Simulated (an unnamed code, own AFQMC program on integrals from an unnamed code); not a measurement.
# H2O2 (singlet): AFQMC on the coupled-cluster ladder at distance O1–O2 = 1.128 Å, cc-pVDZ, part 2 of 2

unnamed code, Gaussian basis, and an in-house AFQMC program on its integrals; all values are calculated; cc-pVDZ, frozen cores.

**9. CCSDT(Q) on RHF**

Contents of in.yaml:

```yaml
crystal:
  periodic: [false, false, false]
  atoms:
    - {symbol: O, position_ang: [0.000000, -0.110569, 0.553056]}
    - {symbol: O, position_ang: [0.000000, 0.110569, -0.553056]}
    - {symbol: H, position_ang: [0.000000, 0.791070, 0.892081]}
    - {symbol: H, position_ang: [0.000000, -0.791070, -0.892081]}
basis:
  gaussian: {orbitals: cc-pVDZ}
magnetization: {spin_polarized: false}
correlation: {method: ccsdt_q, electrons: outside_noble_gas}
```

The run is started by

```sh
$ dft run in.yaml --threads 1 --pin off --events-out ev --progress --plain --max-ram 1382MiB
```

Standard output:

```text
Functional definition: HF
  name "HF"
  cite "Fock, Z. Phys. 61, 126 (1930) doi:10.1007/BF01340294"
  parent pbe
  exchange = exact_x
  correlation = 0
671 factors; integrals over basis functions are off by at most 1.4e-7 eV
mean field evaluation 1: about -4099.0762 eV, gradient 2.4e1 eV
mean field evaluation 2: about -4099.0783 eV, gradient 2.4e1 eV
mean field evaluation 4: about -4100.1979 eV, gradient 2.2e0 eV
mean field evaluation 8: about -4100.2090 eV, gradient 2.6e-5 eV
mean field evaluation 16: about -4100.2083 eV, gradient 4.7e-1 eV
mean field -4100.20898466 eV, -150.6799009648 hartree, gradient 1.2e-6 eV, S^2 0.000000; 0 other end points of the search recorded, 0 dependent functions left out
2 core orbitals not correlated: weight in the atoms' cores, before any rotation towards them, 1.000 or more for the frozen orbitals, at most 0.000 for the correlated occupied ones
reference -4100.20898466 eV, -150.6799009648 hartree; 7, 7 occupied and 29, 29 virtual orbitals, 671 factors
second order -9.96413360 eV of doubles, -0.00000000 eV of singles
cycle   1  -10.15797522 eV  change   -1.9e-1 eV  update   5.1e-2
cycle   2  -10.47762661 eV  change   -3.2e-1 eV  update   1.8e-2
cycle   3  -10.55490901 eV  change   -7.7e-2 eV  update   7.2e-3
cycle   4  -10.54385154 eV  change    1.1e-2 eV  update   1.7e-3
cycle   5  -10.54382256 eV  change    2.9e-5 eV  update   7.4e-4
cycle   6  -10.54454476 eV  change   -7.2e-4 eV  update   2.8e-4
cycle   7  -10.54458538 eV  change   -4.1e-5 eV  update   1.2e-4
cycle   8  -10.54449893 eV  change    8.6e-5 eV  update   4.3e-5
cycle   9  -10.54448888 eV  change    1.0e-5 eV  update   1.7e-5
cycle  10  -10.54448972 eV  change   -8.4e-7 eV  update   6.5e-6
cycle  11  -10.54448869 eV  change    1.0e-6 eV  update   3.0e-6
cycle  12  -10.54449265 eV  change   -4.0e-6 eV  update   1.3e-6
cycle  13  -10.54449375 eV  change   -1.1e-6 eV  update   4.8e-7
perturbative correction -0.02207477 eV, -0.0008112328 hartree
Total energy: -4110.77555318 eV, -151.0682151956 hartree
```

Run time: 6.5 s. Hardware: 1 thread of AMD EPYC 7R13 (Zen 3), shared host.

From the report: correlation -10.5666 eV; T1 0.006; largest double amplitude 0.03.

**10. Phaseless AFQMC, CISD trial on RHF**

It reads the integrals that the CCSD(T) run on this determinant wrote.

The run is started by

```sh
$ afqmc ham --method phaseless --trial cisd --walkers 60 --populations 1 --least-time 40 --time-step 0.005 --steps-per-block 50 --equilibration-blocks 28 --max-blocks 300 --target-error 0.00045 --factor-cut 1e-05 --seed 9543 --release-times 0.24,0.51,0.99,1.62,2.4 --release-step 0.03 --release-every 4 --taylor-order 6
```

Standard output:

```text
orbitals 36  electrons 7 7  factors 284 of 348
reference energy -150.67989697 Eh
CCSD correlation -0.38102702 Eh in 8 cycles, weight of the determinant in the CISD state 0.9124
energy of the start -151.060924 Eh
 block  time / (1/Eh)  mean weight  energy / Eh
     1     0.250  0.9953  -151.057877
     2     0.500  1.0033  -151.062678
     3     0.750  0.9954  -151.062197
     4     1.000  1.0043  -151.065596
     5     1.250  0.9977  -151.067729
     6     1.500  0.9991  -151.071359
     7     1.750  1.0011  -151.074786
     8     2.000  1.0002  -151.066946
     9     2.250  1.0037  -151.066682
    10     2.500  0.9981  -151.065980
    15     3.750  1.0011  -151.068847
    22     5.500  1.0010  -151.061991
    29     7.250  1.0031  -151.076779
    36     9.000  1.0004  -151.062395
    43    10.750  0.9989  -151.069885
    50    12.500  0.9987  -151.071574
    57    14.250  0.9964  -151.065466
    64    16.000  1.0038  -151.068778
    71    17.750  0.9981  -151.067450
    78    19.500  1.0009  -151.064570
    85    21.250  0.9989  -151.065333
    92    23.000  1.0037  -151.071437
    99    24.750  0.9983  -151.062225
   106    26.500  0.9999  -151.062813
   113    28.250  0.9990  -151.064609
   120    30.000  1.0006  -151.059915
   127    31.750  0.9976  -151.069221
   134    33.500  0.9976  -151.070387
   141    35.250  1.0043  -151.070537
   148    37.000  0.9992  -151.065609
   155    38.750  0.9983  -151.059918
   162    40.500  0.9994  -151.076283
   169    42.250  1.0005  -151.064515
   176    44.000  1.0028  -151.064547
   183    45.750  0.9994  -151.070137
   190    47.500  0.9986  -151.068068
   197    49.250  1.0017  -151.068133
   204    51.000  1.0011  -151.067285
   211    52.750  1.0019  -151.070761
   218    54.500  0.9970  -151.076147
   225    56.250  1.0028  -151.068073
   232    58.000  0.9966  -151.070490
   239    59.750  1.0000  -151.068656
   246    61.500  1.0017  -151.061265
   253    63.250  0.9996  -151.068096
   260    65.000  1.0025  -151.061174
   267    66.750  0.9971  -151.061246
   274    68.500  0.9974  -151.065734
   281    70.250  1.0023  -151.072849
   288    72.000  0.9992  -151.061114
   295    73.750  1.0041  -151.071150
blocks merged  error / Eh  count
     1  0.000338  270
     2  0.000406  135
     4  0.000463  67
     8  0.000404  33
    16  0.000388  16
    32  0.000532  8
released: time / (1/Eh)  energy / Eh  error  mean overlap
  0.24  -151.067867  0.000448  0.9994
  0.51  -151.068580  0.000440  1.0026
  0.99  -151.067874  0.000457  1.0146
  1.62  -151.067985  0.000700  1.0157
  2.40  -151.068306  0.000737  0.9678
energy -151.068066 +/- 0.000404 Eh
```

Energy -4110.7715 ± 0.0110 eV. Caveats: constraint bias not in the error.

**11. Phaseless AFQMC, single-determinant trial on RHF**

It reads the integrals that the CCSD(T) run on this determinant wrote.

The run is started by

```sh
$ afqmc ham --method phaseless --trial hf --walkers 120 --populations 1 --least-time 40 --time-step 0.005 --steps-per-block 20 --equilibration-blocks 112 --max-blocks 600 --target-error 0.00135 --factor-cut 1e-05 --seed 1170 --taylor-order 6
```

Standard output:

```text
orbitals 36  electrons 7 7  factors 284 of 348
reference energy -150.67989697 Eh
CCSD correlation -0.38102702 Eh in 8 cycles, weight of the determinant in the CISD state 0.9124
energy of the start -150.679897 Eh
 block  time / (1/Eh)  mean weight  energy / Eh
     1     0.100  1.0030  -150.820224
     2     0.200  1.0007  -150.898513
     3     0.300  1.0014  -150.961156
     4     0.400  1.0057  -151.005750
     5     0.500  1.0042  -151.057843
     6     0.600  1.0039  -151.053091
     7     0.700  0.9982  -151.008659
     8     0.800  0.9998  -151.035799
     9     0.900  1.0030  -151.042246
    10     1.000  1.0000  -151.032463
    18     1.800  0.9989  -151.077138
    35     3.500  1.0019  -151.055441
    52     5.200  1.0032  -151.083071
    69     6.900  1.0022  -151.075841
    86     8.600  1.0023  -151.052931
   103    10.300  0.9964  -151.078021
   120    12.000  1.0018  -151.073657
   137    13.700  1.0014  -151.088109
   154    15.400  1.0004  -151.090911
   171    17.100  1.0011  -151.056606
   188    18.800  1.0015  -151.087530
   205    20.500  1.0016  -151.086214
   222    22.200  1.0002  -151.050580
   239    23.900  0.9989  -151.057993
   256    25.600  0.9976  -151.046978
   273    27.300  1.0008  -151.049561
   290    29.000  1.0006  -151.070419
   307    30.700  0.9992  -151.075164
   324    32.400  1.0007  -151.054143
   341    34.100  0.9997  -151.020144
   358    35.800  0.9963  -151.042526
   375    37.500  1.0008  -151.081694
   392    39.200  1.0017  -151.053510
   409    40.900  1.0002  -151.016945
   426    42.600  1.0041  -151.080268
   443    44.300  0.9979  -151.074726
   460    46.000  1.0029  -151.101740
   477    47.700  0.9993  -151.117225
   494    49.400  0.9981  -151.096763
   511    51.100  0.9978  -151.040349
   528    52.800  0.9984  -151.062011
   545    54.500  1.0021  -151.114436
   562    56.200  1.0008  -151.056509
   579    57.900  1.0003  -151.082206
   596    59.600  0.9991  -151.054352
   613    61.300  1.0010  -151.078151
   630    63.000  1.0002  -151.111249
   647    64.700  1.0012  -151.027332
   664    66.400  1.0005  -151.071774
   681    68.100  1.0001  -151.078730
   698    69.800  1.0019  -151.161095
blocks merged  error / Eh  count
     1  0.001186  600
     2  0.001549  300
     4  0.002013  150
     8  0.002532  75
    16  0.002737  37
    32  0.003038  18
    64  0.003264  9
energy -151.068643 +/- 0.003038 Eh
```

Hardware: 1 thread of AMD EPYC 7R13 (Zen 3), shared host.

Energy -4110.7872 ± 0.0827 eV. Caveats: constraint bias not in the error; error above the target.

**12. Free-projection AFQMC, CISD trial on RHF**

It reads the integrals that the CCSD(T) run on this determinant wrote.

The run is started by

```sh
$ afqmc ham --method free --trial cisd --walkers 60 --time-step 0.03 --max-blocks 80 --target-error 0.00045 --factor-cut 1e-05 --seed 5280 --times 0,0.21,0.42,0.81,1.2,1.8,2.4,3 --taylor-order 8
```

Standard output:

```text
orbitals 36  electrons 7 7  factors 284 of 348
reference energy -150.67989697 Eh
CCSD correlation -0.38102702 Eh in 8 cycles, weight of the determinant in the CISD state 0.9124
repeat  energy at the last time / Eh  error
    10  -151.065863  0.001968
    20  -151.065821  0.001340
    30  -151.066478  0.001136
    40  -151.066609  0.000928
    50  -151.066996  0.000886
    60  -151.067341  0.000833
    70  -151.067446  0.000747
    80  -151.067343  0.000693
time / (1/Eh)  energy / Eh  error  mean overlap
  0.00  -151.060592  0.000408  1.0971
  0.21  -151.065805  0.000359  1.1059
  0.42  -151.067766  0.000391  1.1006
  0.81  -151.068106  0.000410  1.0877
  1.20  -151.067695  0.000445  1.0909
  1.80  -151.068273  0.000594  1.0997
  2.40  -151.068814  0.000722  1.0807
  3.00  -151.067343  0.000693  1.0858
energy -151.067343 +/- 0.000693 Eh
```

Hardware: 1 thread of AMD EPYC 7R13 (Zen 3), shared host.

Energy -4110.7518 ± 0.0188 eV. Caveats: remainder of the start not in the error; error above the target.

**13. UHF**

Edit in.yaml of step 9 so:

```diff
@@ -9,3 +9,4 @@
   gaussian: {orbitals: cc-pVDZ}
-magnetization: {spin_polarized: false}
-correlation: {method: ccsdt_q, electrons: outside_noble_gas}
+magnetization: {spin_polarized: true, initial_magnetization: 0}
+hamiltonian: {xc: hf}
+output: {orbitals: {seedname: orbitals}}
```

The run is started by

```sh
$ dft run in.yaml --threads 1 --pin off --events-out ev --progress --plain --max-ram 1382MiB
```

Standard output:

```text
Functional definition: HF
  name "HF"
  cite "Fock, Z. Phys. 61, 126 (1930) doi:10.1007/BF01340294"
  parent pbe
  exchange = exact_x
  correlation = 0
348 factors; integrals over basis functions are off by at most 1.4e-3 eV
mean field evaluation 1: about -4099.0045 eV, gradient 1.7e1 eV
mean field evaluation 2: about -4099.0737 eV, gradient 1.7e1 eV
mean field evaluation 4: about -4100.1967 eV, gradient 1.6e0 eV
mean field evaluation 8: about -4100.2089 eV, gradient 4.8e-2 eV
mean field -4100.20887599 eV, -150.6798969713 hartree, gradient 2.8e-5 eV, S^2 0.000000; 0 other end points of the search recorded, 0 dependent functions left out
reference -4100.20887599 eV, -150.6798969713 hartree; 9, 9 occupied and 29, 29 virtual orbitals, 348 factors
Total energy: -4100.20887599 eV, -150.6798969713 hartree
```

Wall time 0.12 s (1 thread of AMD EPYC 7R13 (Zen 3), shared host).

From the report: ⟨S²⟩ of the determinant 0.000 (pure singlet: 0.00).

**14. AFQMC on the ladder**

On the RHF determinant, counted from CCSDT(Q) (a yardstick, not exact):

```csv
level,energy (eV),from CCSDT(Q) (kcal/mol),statistical error (kcal/mol)
HF,-4100.2089,+243.67,
MP2,-4110.1730,+13.90,
CCSD,-4110.5772,+4.58,
CCSD(T),-4110.7480,+0.64,
CCSDT(Q),-4110.7756,0.00,
"Phaseless AFQMC, CISD trial, step 0.005, 60 walkers",-4110.7715,+0.09,0.25
"Phaseless AFQMC, single-determinant trial, step 0.005, 120 walkers",-4110.7872,-0.27,1.91
"Free-projection AFQMC, CISD trial, step 0.03, 60 walkers",-4110.7518,+0.55,0.43
```

The functionals' totals stand on their own zeros and serve differences with other points: PBE -4116.235 eV; r2SCAN -4118.516 eV; PBE0 -4116.442 eV; B3LYP -4120.537 eV; wB97M-V -4119.309 eV; B2PLYP -4117.023 eV.

**15. Outcome**

The summary covers parts 1 to 2.

```
                                                      quantity                  value
                                  CCSD(T) on RHF from CCSDT(Q)         +0.64 kcal/mol
              Phaseless AFQMC, CISD trial on RHF from CCSDT(Q)  +0.09 ± 0.25 kcal/mol
Phaseless AFQMC, single-determinant trial on RHF from CCSDT(Q)  -0.27 ± 1.91 kcal/mol
        Free-projection AFQMC, CISD trial on RHF from CCSDT(Q)  +0.55 ± 0.43 kcal/mol
```

On RHF the phaseless walk with the CISD trial lies +0.09 kcal/mol from CCSDT(Q), within three error bars. Free projection has no constraint; at the last time it gives +0.55 ± 0.43 kcal/mol. Error bars are statistical and leave out the constraint, the time step and what remains of the start.
